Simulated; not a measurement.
# SiH2O: one molecule under many settings

Aim: run SiH2O under a spread of inputs, and see what each costs and gives.

Program: an electronic-structure code, Gaussian basis. Level of theory: the settings change from run to run. These are calculated values, not measurements.

## Step 1: The molecule

The geometry comes from an earlier relaxation with PBE0-D4 in a triple-zeta def2 set; it is a stationary point.

SMILES `O[SiH]`, 4 atoms, charge 0, spin multiplicity 1.

Atoms are counted from 1 here; the program's logs count them from 0.

Bond lengths: O1–Si2 1.657 Å, O1–H3 0.961 Å, Si2–H4 1.532 Å. Angles: Si2–O1–H3 114.2°, O1–Si2–H4 94.4°.

## Step 2: r2SCAN/def2-mTZVPP

This run has charge -1, multiplicity 2, restricted open-shell orbitals, coordinates scaled by 0.96, high accuracy.

File in.yaml:

```yaml
crystal:
  periodic: [false, false, false]
  atoms:
    - {symbol: O, position_ang: [0.065692, -0.726661, 0.210949]}
    - {symbol: Si, position_ang: [0.225811, 0.833249, -0.058368]}
    - {symbol: H, position_ang: [0.706366, -1.080616, 0.772380]}
    - {symbol: H, position_ang: [-0.944685, 0.916236, -0.944449]}
basis:
  gaussian: {orbitals: def2-mTZVPP}
total_charge: -1
magnetization: {spin_polarized: false, initial_magnetization: 1}
hamiltonian: {xc: {name: r2SCAN}}
accuracy: high
output: {forces: true}
```

The run is started by

```sh
dft run in.yaml --threads 4 --pin off --events-out ev --progress --plain --max-ram 10444MiB
```

Output:

```text
Functional definition: r2SCAN
  name "r2SCAN"
  cite "Furness, Kaplan, Ning, Perdew & Sun, J. Phys. Chem. Lett. 11, 8208 (2020) doi:10.1021/acs.jpclett.0c02405"
  cite "Furness, Kaplan, Ning, Perdew & Sun, J. Phys. Chem. Lett. 11, 9248 (2020) doi:10.1021/acs.jpclett.0c03077"
  parent r2scan
  parameter k0 = 0.174
  parameter k1 = 0.065
  parameter a1 = 4.9479
  exchange = r2scan_x(k0 = k0, k1 = k1, a1 = a1)
  correlation = r2scan_c
1130 factors; integrals over basis functions are off by at most 3.9e-9 eV
mean field evaluation 1: about -9954.3586 eV, gradient 1.6e1 eV
mean field evaluation 2: about -9954.3573 eV, gradient 1.6e1 eV
mean field evaluation 4: about -9955.4968 eV, gradient 3.6e0 eV
mean field evaluation 8: about -9955.5520 eV, gradient 1.7e-1 eV
mean field evaluation 16: about -9955.5521 eV, gradient 1.1e-5 eV
mean field -9955.55213625 eV, -365.8597928915 hartree, gradient 3.6e-8 eV, S^2 0.750000; 0 other end points of the search recorded, 0 dependent functions left out
the calculation of the forces begins
reference -9955.55213895 eV, -365.8597929907 hartree; 13, 12 occupied and 48, 49 virtual orbitals, 1130 factors
Total energy: -9955.55213895 eV, -365.8597929907 hartree
Atom 0 at     0.065692    -0.726661     0.210949 Å, force    -1.886643    -4.212093    -0.347622 eV/Å
Atom 1 at     0.225811     0.833249    -0.058368 Å, force     1.412058     4.751561    -0.136961 eV/Å
Atom 2 at     0.706366    -1.080616     0.772380 Å, force     1.492504    -0.789686     1.299348 eV/Å
Atom 3 at    -0.944685     0.916236    -0.944449 Å, force    -1.017919     0.250218    -0.814765 eV/Å
Dipole moment:     0.009264    -0.740353     0.190794 e Å
```

Run time: 2.8 s. Hardware: 4 threads of Arm Neoverse V2, shared host.

Largest force 4.959 eV/Å.

## Step 3: r2SCAN/cc-pVTZ-DK

Options: a point charge of 1.00 e beside it, D3(BJ) dispersion, high accuracy, the search for lower states set to full.

File in.yaml:

```yaml
crystal:
  periodic: [false, false, false]
  atoms:
    - {symbol: O, position_ang: [0.068429, -0.756938, 0.219738]}
    - {symbol: Si, position_ang: [0.235220, 0.867967, -0.060800]}
    - {symbol: H, position_ang: [0.735797, -1.125641, 0.804562]}
    - {symbol: H, position_ang: [-0.984046, 0.954412, -0.983801]}
basis:
  gaussian: {orbitals: cc-pVTZ-DK, point_charges: [{charge: 1.00, position_ang: [5.479, 0.318, 0.402]}]}
hamiltonian: {xc: {name: r2SCAN}, dispersion: d3bj}
accuracy: high
scf: {lower_state_search: full}
```

Launched as before.

Output:

```text
Warning: the engine holds no damping parameters fitted to this dispersion correction and functional, so the run takes those fitted to r2scan beside the three-body term, which d3bj leaves out (hamiltonian.dispersion, under Limitations)
Functional definition: r2SCAN
  name "r2SCAN"
  cite "Furness, Kaplan, Ning, Perdew & Sun, J. Phys. Chem. Lett. 11, 8208 (2020) doi:10.1021/acs.jpclett.0c02405"
  cite "Furness, Kaplan, Ning, Perdew & Sun, J. Phys. Chem. Lett. 11, 9248 (2020) doi:10.1021/acs.jpclett.0c03077"
  parent r2scan
  parameter k0 = 0.174
  parameter k1 = 0.065
  parameter a1 = 4.9479
  exchange = r2scan_x(k0 = k0, k1 = k1, a1 = a1)
  correlation = r2scan_c
1527 factors; integrals over basis functions are off by at most 3.7e-9 eV
mean field evaluation 1: about -9968.8455 eV, gradient 5.6e1 eV
mean field evaluation 2: about -9968.8410 eV, gradient 5.6e1 eV
mean field evaluation 4: about -9973.3254 eV, gradient 1.4e1 eV
mean field evaluation 8: about -9973.9605 eV, gradient 3.6e-1 eV
mean field evaluation 16: about -9973.9608 eV, gradient 2.9e-5 eV
mean field -9973.96081201 eV, -366.5362992478 hartree, gradient 2.5e-8 eV, S^2 0.000000; 1 other end points of the search recorded, 0 dependent functions left out
reference -9973.96081264 eV, -366.5362992710 hartree; 12, 12 occupied and 80, 80 virtual orbitals, 1527 factors
Total energy: -9973.97177845 eV, -366.5367022571 hartree
Relativity: scalar
```

Run time: 2.1 s. Hardware: 4 threads of Arm Neoverse V2, shared host.

## Step 4: BHLYP/cc-pVTZ-DK

Options: a point charge of 2.00 e beside it.

File in.yaml:

```yaml
crystal:
  periodic: [false, false, false]
  atoms:
    - {symbol: O, position_ang: [0.068429, -0.756938, 0.219738]}
    - {symbol: Si, position_ang: [0.235220, 0.867967, -0.060800]}
    - {symbol: H, position_ang: [0.735797, -1.125641, 0.804562]}
    - {symbol: H, position_ang: [-0.984046, 0.954412, -0.983801]}
basis:
  gaussian: {orbitals: cc-pVTZ-DK, point_charges: [{charge: 2.00, position_ang: [5.452, -0.555, 0.098]}]}
hamiltonian: {xc: {name: BHLYP}}
output: {forces: true}
```

Same command.

Output:

```text
Functional definition: BHLYP
  name "BHLYP"
  cite "Becke, J. Chem. Phys. 98, 1372 (1993) doi:10.1063/1.464304"
  cite "Becke, Phys. Rev. A 38, 3098 (1988) doi:10.1103/PhysRevA.38.3098"
  cite "Lee, Yang & Parr, Phys. Rev. B 37, 785 (1988) doi:10.1103/PhysRevB.37.785"
  parameter a = 0.5
  exchange = (1 - a)*b88_x + a*exact_x
  correlation = lyp_c
617 factors; their error is unknown
mean field evaluation 1: about -9971.1761 eV, gradient 4.6e1 eV
mean field evaluation 2: about -9966.5484 eV, gradient 6.8e1 eV
mean field evaluation 4: about -9974.7463 eV, gradient 6.9e-1 eV
mean field evaluation 8: about -9974.8384 eV, gradient 2.0e-1 eV
mean field evaluation 16: about -9974.8385 eV, gradient 3.7e-5 eV
mean field -9974.83845093 eV, -366.5685518834 hartree, gradient 3.7e-5 eV, S^2 0.000000; 0 other end points of the search recorded, 0 dependent functions left out
the calculation of the forces begins
reference -9974.83857763 eV, -366.5685565395 hartree; 12, 12 occupied and 80, 80 virtual orbitals, 617 factors
Total energy: -9974.83857763 eV, -366.5685565395 hartree
Relativity: scalar
Atom 0 at     0.068429    -0.756938     0.219738 Å, force     0.752658    -0.081390     0.403931 eV/Å
Atom 1 at     0.235220     0.867967    -0.060800 Å, force    -0.378494    -0.364813    -0.523976 eV/Å
Atom 2 at     0.735797    -1.125641     0.804562 Å, force    -0.728635     0.142000    -0.257729 eV/Å
Atom 3 at    -0.984046     0.954412    -0.983801 Å, force     0.420723     0.203753     0.402828 eV/Å
Dipole moment:    -0.153056     0.027295     0.125436 e Å
```

It took 0.45 s on 4 threads of Arm Neoverse V2, shared host.

Largest force 0.858 eV/Å, dipole 0.96 D.

## Step 5: rPW86-PBE/def2-SVP

in.yaml, as its differences from that of step 4:

```diff
@@ -8,4 +8,4 @@
 basis:
-  gaussian: {orbitals: cc-pVTZ-DK, point_charges: [{charge: 2.00, position_ang: [5.452, -0.555, 0.098]}]}
-hamiltonian: {xc: {name: BHLYP}}
+  gaussian: {orbitals: def2-SVP}
+hamiltonian: {xc: {name: rPW86-PBE}}
 output: {forces: true}
```

The command is unchanged.

Output:

```text
Functional definition: rPW86-PBE
  name "rPW86-PBE"
  cite "Murray, Lee & Langreth, J. Chem. Theory Comput. 5, 2754 (2009) doi:10.1021/ct900365q"
  cite "Perdew, Burke & Ernzerhof, Phys. Rev. Lett. 77, 3865 (1996) doi:10.1103/PhysRevLett.77.3865"
  parent pbe
  exchange = rpw86_x
  correlation = pbe_c
455 factors; their error is unknown
mean field evaluation 1: about -9958.3957 eV, gradient 5.7e1 eV
mean field evaluation 2: about -9893.6700 eV, gradient 1.6e2 eV
mean field evaluation 4: about -9964.1238 eV, gradient 7.6e0 eV
mean field evaluation 8: about -9964.3252 eV, gradient 1.2e-1 eV
mean field evaluation 16: about -9964.3252 eV, gradient 6.1e-6 eV
mean field -9964.32523289 eV, -366.1821982464 hartree, gradient 6.1e-6 eV, S^2 0.000000; 0 other end points of the search recorded, 0 dependent functions left out
the calculation of the forces begins
reference -9964.32530354 eV, -366.1822008429 hartree; 12, 12 occupied and 30, 30 virtual orbitals, 455 factors
Total energy: -9964.32530354 eV, -366.1822008429 hartree
Atom 0 at     0.068429    -0.756938     0.219738 Å, force    -0.614034    -0.935864    -0.221623 eV/Å
Atom 1 at     0.235220     0.867967    -0.060800 Å, force     0.309971     1.130377    -0.051897 eV/Å
Atom 2 at     0.735797    -1.125641     0.804562 Å, force     0.519615    -0.261682     0.449390 eV/Å
Atom 3 at    -0.984046     0.954412    -0.983801 Å, force    -0.215553     0.067169    -0.175870 eV/Å
Dipole moment:     0.186002    -0.146409     0.173847 e Å
```

Run time: 0.4 s. Hardware: 4 threads of Arm Neoverse V2, shared host.

Largest force 1.173 eV/Å, dipole 1.41 D.

## Step 6: PBE/6-31G*

This run has atoms shaken by 0.03 Å.

File in.yaml:

```yaml
crystal:
  periodic: [false, false, false]
  atoms:
    - {symbol: O, position_ang: [0.060438, -0.753354, 0.270624]}
    - {symbol: Si, position_ang: [0.263323, 0.887643, -0.061295]}
    - {symbol: H, position_ang: [0.778685, -1.140036, 0.795857]}
    - {symbol: H, position_ang: [-0.955498, 0.950227, -0.987217]}
basis:
  gaussian: {orbitals: "6-31G*"}
hamiltonian: {xc: {name: PBE}}
```

The command is unchanged.

Output:

```text
Functional definition: PBE
  name "PBE"
  cite "Perdew, Burke & Ernzerhof, Phys. Rev. Lett. 77, 3865 (1996) doi:10.1103/PhysRevLett.77.3865"
  parent pbe
  parameter kappa = 0.804
  parameter beta = 0.06672455060314922
  exchange = pbe_x(kappa = kappa, mu = beta*pi^2/3)
  correlation = pbe_c(beta = beta)
429 factors; their error is unknown
mean field evaluation 1: about -9944.4457 eV, gradient 5.4e1 eV
mean field evaluation 2: about -9882.7134 eV, gradient 1.6e2 eV
mean field evaluation 4: about -9949.4694 eV, gradient 7.8e0 eV
mean field evaluation 8: about -9949.7014 eV, gradient 1.3e-1 eV
mean field evaluation 16: about -9949.6619 eV, gradient 1.1e-5 eV
mean field -9949.66186340 eV, -365.6433293570 hartree, gradient 1.1e-5 eV, S^2 0.000000; 0 other end points of the search recorded, 0 dependent functions left out
reference -9949.66188860 eV, -365.6433302829 hartree; 12, 12 occupied and 26, 26 virtual orbitals, 429 factors
Total energy: -9949.66188860 eV, -365.6433302829 hartree
```

Wall time 0.2 s (4 threads of Arm Neoverse V2, shared host).

## Step 7: CCSD(T)/6-31++G**

Set apart from the defaults: relativity set to none, the search for lower states set to light.

File in.yaml:

```yaml
crystal:
  periodic: [false, false, false]
  atoms:
    - {symbol: O, position_ang: [0.068429, -0.756938, 0.219738]}
    - {symbol: Si, position_ang: [0.235220, 0.867967, -0.060800]}
    - {symbol: H, position_ang: [0.735797, -1.125641, 0.804562]}
    - {symbol: H, position_ang: [-0.984046, 0.954412, -0.983801]}
basis:
  gaussian: {orbitals: "6-31++G**"}
hamiltonian: {xc: {name: HF}, pseudopotentials: {relativity: none}}
correlation: {method: ccsd_t}
scf: {lower_state_search: light}
```

The command is unchanged.

Output:

```text
Functional definition: HF
  name "HF"
  cite "Fock, Z. Phys. 61, 126 (1930) doi:10.1007/BF01340294"
  parent pbe
  exchange = exact_x
  correlation = 0
469 factors; integrals over basis functions are off by at most 9.7e-4 eV
mean field evaluation 1: about -9927.8803 eV, gradient 3.6e1 eV
mean field evaluation 2: about -9927.8890 eV, gradient 3.6e1 eV
mean field evaluation 4: about -9930.3749 eV, gradient 2.2e0 eV
mean field evaluation 8: about -9930.3996 eV, gradient 1.0e-1 eV
mean field evaluation 16: about -9930.3863 eV, gradient 3.7e-1 eV
mean field -9930.39970748 eV, -364.9354581832 hartree, gradient 7.3e-6 eV, S^2 0.000000; 0 other end points of the search recorded, 0 dependent functions left out; unrestricted orbitals would lower it
6 core orbitals not correlated: weight in the atoms' cores, before any rotation towards them, 1.000 or more for the frozen orbitals, at most 0.000 for the correlated occupied ones
reference -9930.39970748 eV, -364.9354581832 hartree; 6, 6 occupied and 42, 42 virtual orbitals, 469 factors
second order -7.36491079 eV of doubles, -0.00000000 eV of singles
cycle   1  -7.59423107 eV  change   -2.3e-1 eV  update   8.7e-2
cycle   2  -7.85328005 eV  change   -2.6e-1 eV  update   3.0e-2
cycle   3  -7.94380277 eV  change   -9.1e-2 eV  update   1.8e-2
cycle   4  -7.93700568 eV  change    6.8e-3 eV  update   4.2e-3
cycle   5  -7.93622729 eV  change    7.8e-4 eV  update   1.8e-3
cycle   6  -7.93686347 eV  change   -6.4e-4 eV  update   5.4e-4
cycle   7  -7.93655443 eV  change    3.1e-4 eV  update   2.0e-4
cycle   8  -7.93649696 eV  change    5.7e-5 eV  update   7.5e-5
cycle   9  -7.93653584 eV  change   -3.9e-5 eV  update   2.8e-5
cycle  10  -7.93653311 eV  change    2.7e-6 eV  update   1.0e-5
perturbative correction -0.19609846 eV, -0.0072064857 hartree
Total energy: -9938.53233906 eV, -365.2343268813 hartree
```

Run time: 0.3 s. Hardware: 4 threads of Arm Neoverse V2, shared host.

T1 0.018.

## Step 8: PBE/def2-mTZVPP

Options: D4 dispersion.

in.yaml, as its differences from that of step 7:

```diff
@@ -8,5 +8,3 @@
 basis:
-  gaussian: {orbitals: "6-31++G**"}
-hamiltonian: {xc: {name: HF}, pseudopotentials: {relativity: none}}
-correlation: {method: ccsd_t}
-scf: {lower_state_search: light}
+  gaussian: {orbitals: def2-mTZVPP}
+hamiltonian: {xc: {name: PBE}, dispersion: d4}
```

The command is unchanged.

Output:

```text
Functional definition: PBE
  name "PBE"
  cite "Perdew, Burke & Ernzerhof, Phys. Rev. Lett. 77, 3865 (1996) doi:10.1103/PhysRevLett.77.3865"
  parent pbe
  parameter kappa = 0.804
  parameter beta = 0.06672455060314922
  exchange = pbe_x(kappa = kappa, mu = beta*pi^2/3)
  correlation = pbe_c(beta = beta)
511 factors; their error is unknown
mean field evaluation 1: about -9945.3753 eV, gradient 6.1e1 eV
mean field evaluation 2: about -9881.3134 eV, gradient 1.6e2 eV
mean field evaluation 4: about -9951.2250 eV, gradient 8.0e0 eV
mean field evaluation 8: about -9951.4535 eV, gradient 1.4e-1 eV
mean field evaluation 16: about -9951.4447 eV, gradient 1.8e-5 eV
mean field -9951.44470613 eV, -365.7088476188 hartree, gradient 1.8e-5 eV, S^2 0.000000; 0 other end points of the search recorded, 0 dependent functions left out
reference -9951.44473486 eV, -365.7088486746 hartree; 12, 12 occupied and 49, 49 virtual orbitals, 511 factors
Total energy: -9951.48769614 eV, -365.7104274724 hartree
```

Run time: 0.25 s. Hardware: 4 threads of Arm Neoverse V2, shared host.

## Step 9: wB97M-V/def2-TZVP

Set apart from the defaults: atoms shaken by 0.15 Å, a grid of angular degree 23, finite nuclei, the search for lower states set to light.

File in.yaml:

```yaml
crystal:
  periodic: [false, false, false]
  atoms:
    - {symbol: O, position_ang: [-0.053384, -0.723215, -0.029779]}
    - {symbol: Si, position_ang: [0.394299, 0.805799, -0.128044]}
    - {symbol: H, position_ang: [0.748817, -1.036904, 1.094164]}
    - {symbol: H, position_ang: [-0.752088, 0.889143, -0.845431]}
basis:
  gaussian: {orbitals: def2-TZVP, final_grid: {core_spheres: 8, valence_spheres: 7, degree: 23}, nuclear_model: gaussian}
hamiltonian: {xc: {name: wB97M-V}}
scf: {lower_state_search: light}
```

Same command.

Output:

```text
Functional definition: wB97M-V
  name "wB97M-V"
  cite "Mardirossian & Head-Gordon, J. Chem. Phys. 144, 214110 (2016) doi:10.1063/1.4952647"
  cite "Becke, J. Chem. Phys. 107, 8554 (1997) doi:10.1063/1.475007"
  cite "Vydrov & Van Voorhis, J. Chem. Phys. 133, 244103 (2010) doi:10.1063/1.3521275"
  # Of w^i u^j: cxij and so on, Table III.
  parameter omega = 0.3/bohr
  parameter cx = 0.15
  parameter cx01 = 1.007
  parameter cx10 = 0.259
  parameter css00 = 0.443
  parameter css04 = -1.437
  parameter css10 = -4.535
  parameter css20 = -3.390
  parameter css43 = 4.278
  parameter cos00 = 1.000
  parameter cos10 = 1.358
  parameter cos20 = 2.924
  parameter cos21 = -8.812
  parameter cos60 = -1.390
  parameter cos61 = 9.142
  parameter b = 6.0
  parameter c = 0.01
  gx(w, u) = 1 - cx + cx01*u + cx10*w
  gss(w, u) = css00 + css04*u^4 + css10*w + css20*w^2 + css43*w^4*u^3
  gos(w, u) = cos00 + cos10*w + (cos20 + cos21*u)*w^2 + (cos60 + cos61*u)*w^6
  exchange = spin_sum(e_x_unif_sr(omega)*gx(b97_w, b97_u_x)) + cx*exact_x_sr(omega) + exact_x_lr(omega)
  correlation = spin_sum(e_c_pw_mod_same_spin*gss(b97_w, b97_u_same))
      + integral(e_c_pw_mod_opposite_spin*gos(b97_w_opposite, b97_u_opposite)) + vv10(b, c)
491 factors; their error is unknown
121 factors; integrals over basis functions are off by at most 1.5e-5 eV
mean field evaluation 1: about -9948.6656 eV, gradient 5.1e1 eV
mean field evaluation 2: about -9940.3262 eV, gradient 8.5e1 eV
mean field evaluation 4: about -9953.8224 eV, gradient 1.3e0 eV
mean field evaluation 8: about -9953.8401 eV, gradient 6.0e-2 eV
mean field evaluation 16: about -9953.8581 eV, gradient 6.2e-5 eV
mean field -9953.85808904 eV, -365.7975378048 hartree, gradient 6.2e-5 eV, S^2 0.000000; 0 other end points of the search recorded, 0 dependent functions left out
reference -9953.85812622 eV, -365.7975391711 hartree; 12, 12 occupied and 68, 68 virtual orbitals, 491 factors
Total energy: -9953.85812622 eV, -365.7975391711 hartree
```

It took 0.55 s on 4 threads of Arm Neoverse V2, shared host.

## Step 10: r2SCAN/def2-mTZVP

This run has a point charge of 2.00 e beside it, D3(BJ) with three-body dispersion, the search for lower states set to full.

File in.yaml:

```yaml
crystal:
  periodic: [false, false, false]
  atoms:
    - {symbol: O, position_ang: [0.068429, -0.756938, 0.219738]}
    - {symbol: Si, position_ang: [0.235220, 0.867967, -0.060800]}
    - {symbol: H, position_ang: [0.735797, -1.125641, 0.804562]}
    - {symbol: H, position_ang: [-0.984046, 0.954412, -0.983801]}
basis:
  gaussian: {orbitals: def2-mTZVP, point_charges: [{charge: 2.00, position_ang: [4.812, -0.073, 0.189]}]}
hamiltonian: {xc: {name: r2SCAN}, dispersion: d3bjatm}
scf: {lower_state_search: full}
```

The command is unchanged.

Output:

```text
Functional definition: r2SCAN
  name "r2SCAN"
  cite "Furness, Kaplan, Ning, Perdew & Sun, J. Phys. Chem. Lett. 11, 8208 (2020) doi:10.1021/acs.jpclett.0c02405"
  cite "Furness, Kaplan, Ning, Perdew & Sun, J. Phys. Chem. Lett. 11, 9248 (2020) doi:10.1021/acs.jpclett.0c03077"
  parent r2scan
  parameter k0 = 0.174
  parameter k1 = 0.065
  parameter a1 = 4.9479
  exchange = r2scan_x(k0 = k0, k1 = k1, a1 = a1)
  correlation = r2scan_c
454 factors; their error is unknown
mean field evaluation 1: about -9950.4591 eV, gradient 5.7e1 eV
mean field evaluation 2: about -9896.0833 eV, gradient 1.5e2 eV
mean field evaluation 4: about -9955.7521 eV, gradient 6.0e0 eV
mean field evaluation 8: about -9955.8551 eV, gradient 1.3e-1 eV
mean field evaluation 16: about -9950.4496 eV, gradient 5.7e1 eV
mean field -9955.85516849 eV, -365.8709291208 hartree, gradient 4.7e-5 eV, S^2 0.000000; 1 other end points of the search recorded, 0 dependent functions left out
reference -9955.85517784 eV, -365.8709294647 hartree; 12, 12 occupied and 40, 40 virtual orbitals, 454 factors
Total energy: -9955.86614442 eV, -365.8713324788 hartree
```

It took 0.6 s on 4 threads of Arm Neoverse V2, shared host.

## Step 11: The runs in one table

| level | charge | multiplicity | geometry | functions | energy (eV) | time |
| --- | --- | --- | --- | --- | --- | --- |
| r2SCAN/def2-mTZVPP | -1 | 2 | scaled | 61 | -9955.552 | 2.8 s |
| r2SCAN/cc-pVTZ-DK | 0 | 1 | relaxed, point charge | 92 | -9973.972 | 2.1 s |
| BHLYP/cc-pVTZ-DK | 0 | 1 | relaxed, point charge | 92 | -9974.839 | 0.45 s |
| rPW86-PBE/def2-SVP | 0 | 1 | relaxed | 42 | -9964.325 | 0.4 s |
| PBE/6-31G* | 0 | 1 | shaken | 38 | -9949.662 | 0.2 s |
| CCSD(T)/6-31++G** | 0 | 1 | relaxed | 54 | -9938.532 | 0.3 s |
| PBE/def2-mTZVPP | 0 | 1 | relaxed | 61 | -9951.488 | 0.25 s |
| wB97M-V/def2-TZVP | 0 | 1 | shaken | 80 | -9953.858 | 0.55 s |
| r2SCAN/def2-mTZVP | 0 | 1 | relaxed, point charge | 52 | -9955.866 | 0.6 s |

## Step 12: Results

| quantity | value |
| --- | --- |
| runs | 9 |
| quickest | PBE/6-31G*, 0.2 s |
| slowest | r2SCAN/def2-mTZVPP, 2.8 s |
| spread of total energies, same state and geometry | 25.8 eV |

What this shows: r2SCAN/def2-mTZVPP took 14 times as long as PBE/6-31G*. The jobs differ in tasks and options as well as level. The totals spread over 26 eV; they can't be compared across methods or bases. At the PBE0-D4/def2-TZVP geometry and in the same state, runs without warnings or point charges leave forces up to 1.17 eV/Å (rPW86-PBE/def2-SVP).
